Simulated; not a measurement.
# CH₃+ (singlet): the correlation ladder at distance C1–H4 = 1.365 Å, cc-pVDZ

Aim: climb from Hartree-Fock through coupled cluster and multireference methods for CH₃+ (singlet) at one geometry and basis, and see what each rung misses.

Program: an electronic-structure code, Gaussian basis. Level of theory: cc-pVDZ, core rule «outside noble gas», up to 1 orbitals frozen. These are calculated values, not measurements.

Plan: UHF; CCSD(T) on RHF; BCCD(T) on RHF; CISD; CCSDT(Q) on RHF; CCSDTQ on RHF; CASSCF and MRCISD+Q, 2 electrons in 2 orbitals; CASSCF and NEVPT2, 2 electrons in 2 orbitals; CASSCF and MRCISD+Q, 6 electrons in 7 orbitals; CASSCF and MRCISD+Q(relaxed), 6 electrons in 7 orbitals; CASSCF and NEVPT2, 6 electrons in 7 orbitals; Full CI.

13 further runs of the same task are left out: 6 that didn't finish, 7 set aside as unsound or not needed.

## 1. What is computed

The geometry derives from a PBE0/def2-TZVP stationary point (not a proven minimum). One bond is set to the value named and the two fragments are kept rigid.

4 atoms, charge 1, spin multiplicity 1.

Atoms are counted from 1 here; the program's logs count them from 0.

Bond lengths: C1–H2 1.093 Å, C1–H3 1.093 Å, C1–H4 1.365 Å. Angles: H2–C1–H3 120.0°, H2–C1–H4 120.0°, H3–C1–H4 120.0°.

In the tables R marks a restricted determinant and U an unrestricted one; 'valence' is the active space of 6 electrons in 7 orbitals; 'pair' is the active space of 2 electrons in 2 orbitals; energies count from the table's Hartree-Fock row.

## 2. UHF

Input file in.yaml:

```yaml
crystal:
  periodic: [false, false, false]
  atoms:
    - {symbol: C, position_ang: [0.008908, 0.015893, -0.000051]}
    - {symbol: H, position_ang: [1.102060, 0.029790, -0.000284]}
    - {symbol: H, position_ang: [-0.549704, 0.955637, -0.002853]}
    - {symbol: H, position_ang: [-0.658508, -1.174807, 0.003740]}
basis:
  gaussian: {orbitals: cc-pVDZ}
total_charge: 1
magnetization: {spin_polarized: true, initial_magnetization: 0}
hamiltonian: {xc: hf}
output: {orbitals: {seedname: orbitals}}
```

On the command line:

```sh
dft run in.yaml --threads 1 --pin off --events-out ev --progress --plain --max-ram 2393MiB
```

The program printed:

```text
Functional definition: HF
  name "HF"
  cite "Fock, Z. Phys. 61, 126 (1930) doi:10.1007/BF01340294"
  parent pbe
  exchange = exact_x
  correlation = 0
261 factors; integrals over basis functions are off by at most 1.3e-3 eV
mean field evaluation 1: about -1066.2959 eV, gradient 8.5e0 eV
mean field evaluation 2: about -1066.2951 eV, gradient 8.5e0 eV
mean field evaluation 4: about -1066.7405 eV, gradient 4.9e-1 eV
mean field evaluation 8: about -1066.7424 eV, gradient 4.5e-6 eV
mean field -1066.74244245 eV, -39.2020616961 hartree, gradient 4.3e-6 eV, S^2 0.000000; 0 other end points of the search recorded, 0 dependent functions left out
reference -1066.74244245 eV, -39.2020616961 hartree; 4, 4 occupied and 25, 25 virtual orbitals, 261 factors
Total energy: -1066.74244245 eV, -39.2020616961 hartree
```

Run time: 0.09 s. Hardware: 1 thread of Intel Xeon Platinum 8488C, shared host.

From the report: ⟨S²⟩ of the determinant 0.000 (pure singlet: 0.00).

The unrestricted search falls back on the restricted solution.

## 3. CCSD(T) on RHF

Changes to in.yaml since step 2:

```diff
@@ -10,4 +10,4 @@
 total_charge: 1
-magnetization: {spin_polarized: true, initial_magnetization: 0}
-hamiltonian: {xc: hf}
-output: {orbitals: {seedname: orbitals}}
+magnetization: {spin_polarized: false}
+correlation: {method: ccsd_t, electrons: outside_noble_gas}
+output: {forces: true}
```

Same command.

The program printed (excerpt; [...] marks lines left out):

```text
Functional definition: HF
  name "HF"
  cite "Fock, Z. Phys. 61, 126 (1930) doi:10.1007/BF01340294"
  parent pbe
[...]
261 factors; integrals over basis functions are off by at most 1.3e-3 eV
[...]
mean field -1066.74244245 eV, -39.2020616961 hartree, gradient 1.1e-6 eV, S^2 0.000000; 0 other end points of the search recorded, 0 dependent functions left out
1 core orbitals not correlated: weight in the atoms' cores, before any rotation towards them, 1.000 or more for the frozen orbitals, at most 0.000 for the correlated occupied ones
reference -1066.74244245 eV, -39.2020616961 hartree; 3, 3 occupied and 25, 25 virtual orbitals, 261 factors
second order -2.99655195 eV of doubles, -0.00000000 eV of singles
cycle   1  -3.50083157 eV  change   -5.0e-1 eV  update   4.4e-2
[...]
cycle   8  -3.68554690 eV  change    2.0e-6 eV  update   3.4e-6
perturbative correction -0.05915320 eV, -0.0021738401 hartree
[...]
Total energy: -1070.48714256 eV, -39.3396768867 hartree
Atom 0 at     0.008908     0.015893    -0.000051 Å, force    -2.373881    -4.235105     0.013482 eV/Å
Atom 1 at     1.102060     0.029790    -0.000284 Å, force     0.490950    -0.104234     0.000236 eV/Å
Atom 2 at    -0.549704     0.955637    -0.002853 Å, force    -0.345120     0.364400    -0.001064 eV/Å
Atom 3 at    -0.658508    -1.174807     0.003740 Å, force     2.228051     3.974938    -0.012654 eV/Å
Dipole moment:    -0.024193    -0.043161     0.000137 e Å
```

It took 0.24 s on 1 thread of Intel Xeon Platinum 8488C, shared host.

From the report: correlation -3.7447 eV; T1 0.006; largest double amplitude 0.06.

## 4. BCCD(T) on RHF

Changes to in.yaml since step 3:

```diff
@@ -11,3 +11,2 @@
 magnetization: {spin_polarized: false}
-correlation: {method: ccsd_t, electrons: outside_noble_gas}
-output: {forces: true}
+correlation: {method: bccd_t, electrons: outside_noble_gas}
```

The command is unchanged.

The program printed (excerpt; [...] marks lines left out):

```text
Functional definition: HF
  name "HF"
  cite "Fock, Z. Phys. 61, 126 (1930) doi:10.1007/BF01340294"
  parent pbe
[...]
261 factors; integrals over basis functions are off by at most 1.3e-3 eV
[...]
mean field -1066.74244245 eV, -39.2020616961 hartree, gradient 1.1e-6 eV, S^2 0.000000; 0 other end points of the search recorded, 0 dependent functions left out
1 core orbitals not correlated: weight in the atoms' cores, before any rotation towards them, 1.000 or more for the frozen orbitals, at most 0.000 for the correlated occupied ones
reference -1066.74244245 eV, -39.2020616961 hartree; 3, 3 occupied and 25, 25 virtual orbitals, 261 factors
second order -2.99655195 eV of doubles, -0.00000000 eV of singles
cycle   1  -3.50383347 eV  change   -5.1e-1 eV  update   4.4e-2
[...]
cycle   8  -3.68462784 eV  change    6.9e-7 eV  update   3.7e-6
perturbative correction -0.06009747 eV, -0.0022085413 hartree
Total energy: -1070.48716776 eV, -39.3396778130 hartree
```

Wall time 0.21 s (1 thread of Intel Xeon Platinum 8488C, shared host).

From the report: correlation -3.7447 eV; largest double amplitude 0.06.

## 5. CISD

Changes to in.yaml since step 4:

```diff
@@ -10,3 +10,2 @@
 total_charge: 1
-magnetization: {spin_polarized: false}
-correlation: {method: bccd_t, electrons: outside_noble_gas}
+correlation: {active_space: {ras: {orbitals: [3, 0, 25], electrons: 6, max_holes: 2, max_particles: 2}, fixed_orbitals: true}}
```

Launched as before.

The program printed:

```text
Functional definition: HF
  name "HF"
  cite "Fock, Z. Phys. 61, 126 (1930) doi:10.1007/BF01340294"
  parent pbe
  exchange = exact_x
  correlation = 0
261 factors; integrals over basis functions are off by at most 1.3e-3 eV
mean field evaluation 1: about -1066.2959 eV, gradient 1.2e1 eV
mean field evaluation 2: about -1066.2951 eV, gradient 1.2e1 eV
mean field evaluation 4: about -1066.7405 eV, gradient 6.9e-1 eV
mean field evaluation 8: about -1066.7424 eV, gradient 7.4e-7 eV
mean field -1066.74244245 eV, -39.2020616961 hartree, gradient 1.1e-6 eV, S^2 0.000000; 0 other end points of the search recorded, 0 dependent functions left out
reference -1066.74244245 eV, -39.2020616961 hartree; 4, 4 occupied and 25, 25 virtual orbitals, 261 factors
state -1070.31042032 eV, -39.3331824642 hartree
Total energy: -1070.31042032 eV, -39.3331824642 hartree
```

It took 0.42 s on 1 thread of Intel Xeon Platinum 8488C, shared host.

From the report: 2,272 determinants.

## 6. CCSDT(Q) on RHF

Changes to in.yaml since step 5:

```diff
@@ -10,2 +10,3 @@
 total_charge: 1
-correlation: {active_space: {ras: {orbitals: [3, 0, 25], electrons: 6, max_holes: 2, max_particles: 2}, fixed_orbitals: true}}
+magnetization: {spin_polarized: false}
+correlation: {method: ccsdt_q, electrons: outside_noble_gas}
```

Same command.

The program printed (excerpt; [...] marks lines left out):

```text
Functional definition: HF
  name "HF"
  cite "Fock, Z. Phys. 61, 126 (1930) doi:10.1007/BF01340294"
  parent pbe
[...]
512 factors; integrals over basis functions are off by at most 2.2e-7 eV
[...]
mean field -1066.74244030 eV, -39.2020616170 hartree, gradient 1.1e-6 eV, S^2 0.000000; 0 other end points of the search recorded, 0 dependent functions left out
1 core orbitals not correlated: weight in the atoms' cores, before any rotation towards them, 1.000 or more for the frozen orbitals, at most 0.000 for the correlated occupied ones
reference -1066.74244030 eV, -39.2020616170 hartree; 3, 3 occupied and 25, 25 virtual orbitals, 512 factors
second order -2.99656983 eV of doubles, -0.00000000 eV of singles
cycle   1  -3.50082493 eV  change   -5.0e-1 eV  update   4.7e-2
[...]
cycle  12  -3.75630837 eV  change    2.3e-7 eV  update   2.4e-7
perturbative correction -0.00221155 eV, -0.0000812731 hartree
Total energy: -1070.50096022 eV, -39.3401846765 hartree
```

Run time: 0.57 s. Hardware: 1 thread of Intel Xeon Platinum 8488C, shared host.

From the report: correlation -3.7585 eV; T1 0.006; largest double amplitude 0.06.

## 7. CCSDTQ on RHF

Changes to in.yaml since step 6:

```diff
@@ -11,2 +11,2 @@
 magnetization: {spin_polarized: false}
-correlation: {method: ccsdt_q, electrons: outside_noble_gas}
+correlation: {method: ccsdtq, electrons: outside_noble_gas}
```

Same command.

The program printed (excerpt; [...] marks lines left out):

```text
Functional definition: HF
  name "HF"
  cite "Fock, Z. Phys. 61, 126 (1930) doi:10.1007/BF01340294"
  parent pbe
[...]
512 factors; integrals over basis functions are off by at most 2.2e-7 eV
[...]
mean field -1066.74244030 eV, -39.2020616170 hartree, gradient 1.1e-6 eV, S^2 0.000000; 0 other end points of the search recorded, 0 dependent functions left out
1 core orbitals not correlated: weight in the atoms' cores, before any rotation towards them, 1.000 or more for the frozen orbitals, at most 0.000 for the correlated occupied ones
reference -1066.74244030 eV, -39.2020616170 hartree; 3, 3 occupied and 25, 25 virtual orbitals, 512 factors
second order -2.99656983 eV of doubles, -0.00000000 eV of singles
cycle   1  -3.50082493 eV  change   -5.0e-1 eV  update   4.7e-2
[...]
cycle  13  -3.75886499 eV  change    1.0e-7 eV  update   2.5e-7
Total energy: -1070.50130529 eV, -39.3401973575 hartree
```

Run time: 6.5 s. Hardware: 1 thread of Intel Xeon Platinum 8488C, shared host.

From the report: correlation -3.7589 eV; T1 0.006; largest double amplitude 0.06.

## 8. CASSCF and MRCISD+Q, 2 electrons in 2 orbitals

Changes to in.yaml since step 7:

```diff
@@ -10,3 +10,2 @@
 total_charge: 1
-magnetization: {spin_polarized: false}
-correlation: {method: ccsdtq, electrons: outside_noble_gas}
+correlation: {method: fic_mrcisd_q, electrons: outside_noble_gas, active_space: {window: {electrons: 2, orbitals: 2}}}
```

The command is unchanged.

The program printed (excerpt; [...] marks lines left out):

```text
Functional definition: HF
  name "HF"
  cite "Fock, Z. Phys. 61, 126 (1930) doi:10.1007/BF01340294"
  parent pbe
[...]
261 factors; integrals over basis functions are off by at most 1.3e-3 eV
[...]
mean field -1066.74244245 eV, -39.2020616961 hartree, gradient 1.1e-6 eV, S^2 0.000000; 0 other end points of the search recorded, 0 dependent functions left out
reference -1066.74244245 eV, -39.2020616961 hartree; 4, 4 occupied and 25, 25 virtual orbitals, 261 factors
state -1067.39114627 eV, -39.2259011216 hartree
contracted CI cycle   1: correlation 0.00000000 eV, 0.0000000000 hartree, residual 1.49e1 eV
contracted CI cycle   2: correlation -2.88958809 eV, -0.1061904036 hartree, residual 2.45e0 eV
contracted CI cycle   3: correlation -2.97324967 eV, -0.1092649102 hartree, residual 5.64e-1 eV
contracted CI cycle   4: correlation -2.97808126 eV, -0.1094424677 hartree, residual 1.44e-1 eV
contracted CI cycle   5: correlation -2.97847433 eV, -0.1094569128 hartree, residual 5.73e-2 eV
contracted CI cycle   6: correlation -2.97854556 eV, -0.1094595304 hartree, residual 2.38e-2 eV
contracted CI cycle   7: correlation -2.97855557 eV, -0.1094598983 hartree, residual 8.40e-3 eV
contracted CI cycle   8: correlation -2.97855680 eV, -0.1094599435 hartree, residual 2.91e-3 eV
contracted CI cycle   9: correlation -2.97855693 eV, -0.1094599484 hartree, residual 8.23e-4 eV
state -1067.39114627 eV, -39.2259011216 hartree; corrected -1070.50811008 eV, -39.3404474289 hartree
Total energy: -1070.50811008 eV, -39.3404474289 hartree
```

Run time: 0.27 s. Hardware: 1 thread of Intel Xeon Platinum 8488C, shared host.

From the report: 4 determinants; active occupations 1.96, 0.04.

(Part 1 of 2 ends here.)
